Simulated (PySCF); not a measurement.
# The bond of SO, level by level

One job finds the state of SO, follows it along the bond with each method and fits the curves.

Program: PySCF 2.14.0. Level of theory: S aug-cc-pV(D+d)Z, O aug-cc-pVDZ, no relativity. These are calculated values, not measurements.

**What was measured.**

From Huber and Herzberg, Constants of Diatomic Molecules, 1979, for the gas: bond length Re 1.48109 Å; harmonic wavenumber ωe 1149.22 cm⁻¹.

The runs below are set against these values where they give the same quantity.

## 1. Input

A driver script around PySCF takes these settings:

| Property | Result |
| --- | --- |
| atoms | S, O |
| charge | 0 |
| basis | S aug-cc-pV(D+d)Z, O aug-cc-pVDZ |
| Hamiltonian | no relativity |
| basis functions | 55 |
| electrons treated | 24 |
| masses in u | 31.9721, 15.9949 |
| levels | PBE0, PBE, r²SCAN, LDA, M06-L, PW91, CAM-B3LYP, HF, MP2, SCS-MP2, CCSD, CCSD(T) |
| grid | 80 radial by 434 angular points |
| occupations | held fixed by the projection of orbital angular momentum |
| dissociation limit | S + O, each in its ground configuration |
| starting distance in angstrom | 1.585 |
| values of 2S to try | 0, 2, 4 |

Command:

```sh
OMP_NUM_THREADS=1 python dia.py task.json out
```

The job searches for the state first and then visits each distance with every level. Its results follow level by level.

## 2. State search with unrestricted PBE0

At the starting distance of 1.585 Å the search finds these solutions (others can lie among them):

```
2Ms+1    unpaired          term  E (eV)  ⟨S²⟩  ⟨Lz²⟩  μ (D)
    3        π ↑↑           ³Σ⁻    0.00  2.01   0.00  -1.67
    1        π ↑↓  not assigned    0.32  1.01   2.02  -1.69
    1        none  not assigned    1.34  0.00   2.00  -1.62
    3        π ↑↑  not assigned    3.88  2.01   2.01  -0.28
    3    σ ↑, π ↑            ³Π    4.84  2.04   1.01  -0.88
    1    σ ↓, π ↑  not assigned    5.13  1.06   1.03  -0.79
    3    σ ↑, π ↑            ³Π    5.29  2.01   1.01  -0.82
    1    σ ↓, π ↑  not assigned    5.70  1.01   1.01  -0.80
    5  σ ↑, π ↑↑↑            ⁵Π    6.77  6.01   1.01   0.14
    5  σ ↑↑, π ↑↑           ⁵Σ⁻    7.79  6.01   0.00  -0.42
    3        π ↑↑  not assigned    8.74  2.02   2.01   0.95
    1  σ ↓↓, π ↑↑  not assigned    9.37  2.01   0.00  -0.17
```

12 of 14 solutions are listed, lowest first.

A term symbol stands only where ⟨S²⟩ and ⟨Lz²⟩ are near those of a pure state. A positive dipole means S(−)O(+).

The most promising solutions are followed along the bond (rough minima from three points):

```csv
2Ms+1,unpaired,R at minimum (Å),energy at minimum (eV)
3,π ↑↑,1.50,0.00
1,π ↑↓,1.50,0.32
1,none,1.50,1.34
5,"σ ↑, π ↑↑↑",not bracketed,≤ 5.92
```

The search made 15 SCF attempts at the starting distance; with the short scans it took 7.5 s of wall time (1 thread of Intel Xeon 6975P-C (Granite Rapids), shared host).

## 3. The PBE0 curve of the state that the search chose

State followed: ³Σ⁻ (triplet), unpaired electrons π ↑↑. The scan is laid around 1.500 Å.

The SCF at the reference distance, 1.500 Å, printed:

```text
******** <class 'pyscf.dft.uks_symm.SymAdaptedUKS'> ********
method = SymAdaptedUKS
initial guess = minao
damping factor = 0
level_shift factor = 0
DIIS = <class 'pyscf.scf.diis.CDIIS'>
diis_start_cycle = 1
diis_space = 10
diis_damp = 0
SCF conv_tol = 1e-09
SCF conv_tol_grad = None
SCF max_cycles = 60
direct_scf = False
max_memory 909 MB (current use 319 MB)
number electrons alpha = 13  beta = 11
XC library pyscf.dft.libxc version 7.0.0
    S. Lehtola, C. Steigemann, M. J.T. Oliveira, and M. A.L. Marques.,  SoftwareX 7, 1–5 (2018)
XC functionals = PBE0
    C. Adamo and V. Barone.,  J. Chem. Phys. 110, 6158 (1999)
    M. Ernzerhof and G. E. Scuseria.,  J. Chem. Phys. 110, 5029 (1999)
small_rho_cutoff = 0
Overwritten attributes  get_occ get_j get_hcore get_jk get_k  of <class 'pyscf.dft.uks_symm.SymAdaptedUKS'>
<class 'pyscf.dft.uks_symm.SymAdaptedUKS'> does not have attributes  refdm
Set gradient conv threshold to 3.16228e-05
init E= -473.141916617699
cycle= 1 E= -473.163855635702  delta_E= -0.0219  |g|= 0.0188  |ddm|= 0.0954
cycle= 2 E= -473.163936471215  delta_E= -8.08e-05  |g|= 0.0134  |ddm|= 0.0431
cycle= 3 E= -473.163993305507  delta_E= -5.68e-05  |g|= 0.00626  |ddm|= 0.0234
cycle= 4 E= -473.164009171357  delta_E= -1.59e-05  |g|= 0.000654  |ddm|= 0.00584
cycle= 5 E= -473.164009422246  delta_E= -2.51e-07  |g|= 0.000353  |ddm|= 0.00142
cycle= 6 E= -473.164009496926  delta_E= -7.47e-08  |g|= 8.28e-05  |ddm|= 0.000687
cycle= 7 E= -473.164009502527  delta_E= -5.6e-09  |g|= 1.3e-05  |ddm|= 0.000276
cycle= 8 E= -473.164009502777  delta_E= -2.5e-10  |g|= 3.67e-06  |ddm|= 5.67e-05
Extra cycle  E= -473.164009502765  delta_E= 1.27e-11  |g|= 7.11e-06  |ddm|= 1.12e-05
converged SCF energy = -473.164009502765  <S^2> = 2.0106931  2S+1 = 3.0071203
```

The curve and what changes along it:

```csv
R (Å),E (eV),μ (D),Mulliken charge of S (e),Mayer bond order,⟨S²⟩,HOMO (eV),LUMO (eV)
1.2900,1.7512,-0.87,0.39,1.68,2.01,-6.76,-2.42
1.3500,0.7734,-1.10,0.44,1.65,2.01,-7.04,-2.70
1.4100,0.2383,-1.29,0.48,1.63,2.01,-7.33,-2.98
1.4550,0.0504,-1.41,0.50,1.63,2.01,-7.53,-3.19
1.5000,0.0000,-1.52,0.52,1.63,2.01,-7.73,-3.39
1.5450,0.0558,-1.61,0.52,1.64,2.01,-7.91,-3.58
1.6050,0.2533,-1.70,0.52,1.67,2.01,-8.15,-3.82
1.6800,0.6379,-1.79,0.50,1.70,2.01,-8.41,-4.10
1.7700,1.2226,-1.86,0.46,1.76,2.02,-8.69,-4.41
1.8900,2.1000,-1.91,0.39,1.82,2.02,-8.98,-4.77
```

Constants from the curve: Re = 1.497 Å, ωe = 1164 cm⁻¹, ωexe = 5.02 cm⁻¹, αe = 0.00488 cm⁻¹, Be = 0.7057 cm⁻¹, De = 5.28 eV, μ = -1.51 D.

Orbitals nearest the gap at 1.500 Å:

```csv
spin,orbital,ε (eV),filled,made of
β,σ,-29.43,yes,"O s 73 %, S s 14 %"
β,σ,-17.56,yes,"S s 68 %, O s 22 %, O p 10 %"
α,π,-13.03,yes,"O p 66 %, S p 32 %"
α,π,-13.03,yes,"O p 66 %, S p 32 %"
α,σ,-13.01,yes,"O p 51 %, S p 31 %, O s 8 %"
β,σ,-12.06,yes,"O p 46 %, S p 31 %, S s 14 %"
β,π,-10.99,yes,"O p 62 %, S p 35 %"
β,π,-10.99,yes,"O p 62 %, S p 35 %"
α,π,-7.73,yes,"S p 68 %, O p 29 %"
α,π,-7.73,yes,"S p 68 %, O p 29 %"
β,π,-3.39,no,"S p 66 %, O p 30 %"
β,π,-3.39,no,"S p 66 %, O p 30 %"
α,σ,-0.38,no,"S p 95 %, S d 15 %, S s 13 %"
α,σ,0.86,no,"diffuse, shares unclear"
```

Polarisability there: 29.5 bohr³ along the bond, 18.8 across it.

## 4. Fields at the reference distance

Orbitals, density, ELF and potential are computed afterwards from the orbital file.

Frontier orbitals at PBE0 (alpha spin), with the share of their density that lies nearest to each atom:

```
orbital  energy (eV)           lies on
   HOMO        -7.73  S1 69 %; O2 31 %
   LUMO        -0.38  S1 66 %; O2 34 %
```

ELF in a plane through or near 2 of the atoms.

Ten even steps from '0' (0.00) to '9' (0.93):
```
0000000000000000000000000000
0000000112221000000000000000
0000002345442000000000000000
0000124667763100001000000000
0000125778774100111110000000
0000236899986322344321000000
0000247999997434677542100000
0000247999656657899874210000
0000247872221678779986310000
0000236742992585767986320000
0000236742992586667986320000
0000247881221678779986310000
0000247998656657899874210000
0000247999997434677542100000
0000236899986322344321000000
0000125778774100111110000000
0000124667763100001000000000
0000002345442000000000000000
0000000112221000000000000000
0000000000000000000000000000
```
The map spans 6.7 Å across and 5.2 Å up, centred on the molecule. Atoms in the plane (x, y in Å): S1 (-0.7, 0.0), O2 (0.7, 0.0).

On the surface of density 0.002 e/bohr³ the electrostatic potential runs, from the 1st to the 99th percentile, from -0.80 V near O2 to 1.34 V near S1.

The spin density lies nearest to S1 63 %; O2 37 %.

## 5. Excited determinants

State 2: Ms = 0 determinant of mixed spin (⟨S²⟩ = 1.01), unpaired electrons π ↑↓, an excited solution.

Output of the SCF at 1.500 Å:

```text
[... 13 set-up lines left out, the same as in an earlier log ...]
max_memory 909 MB (current use 373 MB)
number electrons alpha = 12  beta = 12
[... 7 set-up lines left out, the same as in an earlier log ...]
init E= -473.129776301725
cycle= 1 E= -473.152067717699  delta_E= -0.0223  |g|= 0.0189  |ddm|= 0.0956
cycle= 2 E= -473.152148702332  delta_E= -8.1e-05  |g|= 0.0136  |ddm|= 0.0435
cycle= 3 E= -473.152205807956  delta_E= -5.71e-05  |g|= 0.00649  |ddm|= 0.0238
cycle= 4 E= -473.152223061933  delta_E= -1.73e-05  |g|= 0.00057  |ddm|= 0.00609
cycle= 5 E= -473.152223231234  delta_E= -1.69e-07  |g|= 0.000294  |ddm|= 0.00119
cycle= 6 E= -473.152223274747  delta_E= -4.35e-08  |g|= 6.99e-05  |ddm|= 0.000457
cycle= 7 E= -473.152223277793  delta_E= -3.05e-09  |g|= 7.82e-06  |ddm|= 0.000185
cycle= 8 E= -473.152223277871  delta_E= -7.82e-11  |g|= 2.88e-06  |ddm|= 3e-05
Extra cycle  E= -473.152223277856  delta_E= 1.55e-11  |g|= 6.79e-06  |ddm|= 9.27e-06
converged SCF energy = -473.152223277856  <S^2> = 1.0100308  2S+1 = 2.2450219
```

Re = 1.497 Å, ωe = 1164 cm⁻¹; the determinant mixes terms (⟨S²⟩ = 1.01, ⟨Lz²⟩ = 2.02), so these belong to no real state. Its minimum lies 0.32 eV above that of the lowest state.

State 3: singlet, one real π or δ orbital doubly filled (a mixture of terms), an excited solution.

Output of the SCF at 1.500 Å:

```text
[... 22 set-up lines left out, the same as in an earlier log ...]
init E= -473.091328617178
cycle= 1 E= -473.114632415615  delta_E= -0.0233  |g|= 0.0191  |ddm|= 0.0966
cycle= 2 E= -473.114705755553  delta_E= -7.33e-05  |g|= 0.0145  |ddm|= 0.0458
cycle= 3 E= -473.114763941893  delta_E= -5.82e-05  |g|= 0.00789  |ddm|= 0.0266
cycle= 4 E= -473.114790513143  delta_E= -2.66e-05  |g|= 0.000336  |ddm|= 0.00776
cycle= 5 E= -473.11479055934  delta_E= -4.62e-08  |g|= 0.000111  |ddm|= 0.000903
cycle= 6 E= -473.11479056426  delta_E= -4.92e-09  |g|= 2.74e-05  |ddm|= 0.00024
cycle= 7 E= -473.114790564653  delta_E= -3.93e-10  |g|= 2.48e-06  |ddm|= 6.12e-05
Extra cycle  E= -473.114790564645  delta_E= 7.16e-12  |g|= 5.08e-06  |ddm|= 7.57e-06
converged SCF energy = -473.114790564645  <S^2> = -1.2434498e-14  2S+1 = 1
```

Re = 1.498 Å, ωe = 1161 cm⁻¹; the determinant mixes terms (⟨S²⟩ = 0.00, ⟨Lz²⟩ = 2.00), so these belong to no real state. Its minimum lies 1.34 eV above that of the lowest state.

State 4: ⁵Π (quintet), unpaired electrons σ ↑, π ↑↑↑, an excited solution.

Output of the SCF at 1.500 Å:

```text
[... 14 set-up lines left out, the same as in an earlier log ...]
number electrons alpha = 14  beta = 10
[... 7 set-up lines left out, the same as in an earlier log ...]
init E= -472.858688169151
cycle= 1 E= -472.871760529874  delta_E= -0.0131  |g|= 0.0105  |ddm|= 0.153
cycle= 2 E= -472.87180178418  delta_E= -4.13e-05  |g|= 0.00936  |ddm|= 0.072
cycle= 3 E= -472.871839096782  delta_E= -3.73e-05  |g|= 0.00336  |ddm|= 0.0191
cycle= 4 E= -472.871844660266  delta_E= -5.56e-06  |g|= 0.000705  |ddm|= 0.00687
cycle= 5 E= -472.871845344932  delta_E= -6.85e-07  |g|= 0.000125  |ddm|= 0.00816
cycle= 6 E= -472.871845383858  delta_E= -3.89e-08  |g|= 3.34e-05  |ddm|= 0.002
cycle= 7 E= -472.871845385502  delta_E= -1.64e-09  |g|= 1.67e-05  |ddm|= 0.000405
cycle= 8 E= -472.871845385802  delta_E= -3e-10  |g|= 3.54e-06  |ddm|= 0.000126
Extra cycle  E= -472.871845385806  delta_E= -4.21e-12  |g|= 3.7e-06  |ddm|= 1.7e-05
converged SCF energy = -472.871845385806  <S^2> = 6.0049327  2S+1 = 5.0019727
```

No constants are quoted: no minimum is bracketed among the points kept.

Energy (eV) from the lowest point of the lowest state:

```csv
R (Å),lowest,state 2,state 3,state 4
1.290,1.751,2.072,3.105,12.644
1.350,0.773,1.094,2.122,10.810
1.410,0.238,0.559,1.583,9.438
1.455,0.050,0.371,1.392,8.625
1.500,0.000,0.321,1.339,7.950
1.545,0.056,0.377,1.393,7.381
1.605,0.253,0.574,1.587,6.751
1.680,0.638,0.959,1.969,6.127
1.770,1.223,1.543,2.550,5.571
1.890,2.100,2.422,3.423,5.096
```

## 6. PBE

The SCF at the reference distance, 1.500 Å, printed:

```text
[... 17 set-up lines left out, the same as in an earlier log ...]
XC functionals = PBE
    J. P. Perdew, K. Burke, and M. Ernzerhof.,  Phys. Rev. Lett. 77, 3865 (1996)
    J. P. Perdew, K. Burke, and M. Ernzerhof.,  Phys. Rev. Lett. 78, 1396 (1997)
    J. P. Perdew, K. Burke, and M. Ernzerhof.,  Phys. Rev. Lett. 77, 3865 (1996)
    J. P. Perdew, K. Burke, and M. Ernzerhof.,  Phys. Rev. Lett. 78, 1396 (1997)
[... 2 set-up lines left out, the same as in an earlier log ...]
init E= -473.140483141873
cycle= 1 E= -473.141476719824  delta_E= -0.000994  |g|= 0.0329  |ddm|= 0.173
cycle= 2 E= -473.134193744537  delta_E= 0.00728  |g|= 0.134  |ddm|= 0.177
cycle= 3 E= -473.142017464931  delta_E= -0.00782  |g|= 0.00779  |ddm|= 0.13
cycle= 4 E= -473.142049989389  delta_E= -3.25e-05  |g|= 0.000974  |ddm|= 0.0126
cycle= 5 E= -473.142050462899  delta_E= -4.74e-07  |g|= 0.000204  |ddm|= 0.00255
cycle= 6 E= -473.142050491723  delta_E= -2.88e-08  |g|= 8.93e-05  |ddm|= 0.000715
cycle= 7 E= -473.142050495626  delta_E= -3.9e-09  |g|= 1.99e-05  |ddm|= 0.000126
cycle= 8 E= -473.142050495808  delta_E= -1.83e-10  |g|= 2.43e-06  |ddm|= 2.57e-05
Extra cycle  E= -473.142050495795  delta_E= 1.33e-11  |g|= 6e-06  |ddm|= 1.11e-05
converged SCF energy = -473.142050495795  <S^2> = 2.0041028  2S+1 = 3.002734
```

Re = 1.523 Å, ωe = 1076 cm⁻¹, ωexe = 5.12 cm⁻¹, αe = 0.00509 cm⁻¹, Be = 0.6813 cm⁻¹, De = 5.93 eV, μ = -1.42 D.

## 7. r²SCAN (meta-GGA)

The SCF at the reference distance, 1.500 Å, printed:

```text
[... 17 set-up lines left out, the same as in an earlier log ...]
XC functionals = R2SCAN
    J. W. Furness, A. D. Kaplan, J. Ning, J. P. Perdew, and J. Sun.,  J. Phys. Chem. Lett. 11, 8208-8215 (2020)
    J. W. Furness, A. D. Kaplan, J. Ning, J. P. Perdew, and J. Sun.,  J. Phys. Chem. Lett. 11, 9248-9248 (2020)
    J. W. Furness, A. D. Kaplan, J. Ning, J. P. Perdew, and J. Sun.,  J. Phys. Chem. Lett. 11, 8208-8215 (2020)
    J. W. Furness, A. D. Kaplan, J. Ning, J. P. Perdew, and J. Sun.,  J. Phys. Chem. Lett. 11, 9248-9248 (2020)
[... 2 set-up lines left out, the same as in an earlier log ...]
init E= -473.321393229037
cycle= 1 E= -473.321885570948  delta_E= -0.000492  |g|= 0.00387  |ddm|= 0.114
cycle= 2 E= -473.32188172293  delta_E= 3.85e-06  |g|= 0.00543  |ddm|= 0.012
cycle= 3 E= -473.321890890038  delta_E= -9.17e-06  |g|= 0.00393  |ddm|= 0.00893
cycle= 4 E= -473.321896909153  delta_E= -6.02e-06  |g|= 0.000542  |ddm|= 0.00468
cycle= 5 E= -473.321897056843  delta_E= -1.48e-07  |g|= 0.000272  |ddm|= 0.00112
cycle= 6 E= -473.321897097493  delta_E= -4.06e-08  |g|= 4.61e-05  |ddm|= 0.000486
cycle= 7 E= -473.321897098718  delta_E= -1.23e-09  |g|= 6.34e-06  |ddm|= 0.000123
cycle= 8 E= -473.321897098748  delta_E= -2.98e-11  |g|= 1.64e-06  |ddm|= 2.39e-05
Extra cycle  E= -473.321897098742  delta_E= 5.68e-12  |g|= 4.6e-06  |ddm|= 7.98e-06
converged SCF energy = -473.321897098742  <S^2> = 2.0103118  2S+1 = 3.0068667
```

Re = 1.508 Å, ωe = 1119 cm⁻¹, ωexe = 5.06 cm⁻¹, αe = 0.00504 cm⁻¹, Be = 0.6950 cm⁻¹, De = 5.54 eV, μ = -1.42 D.

(Part 1 of 2 ends here.)
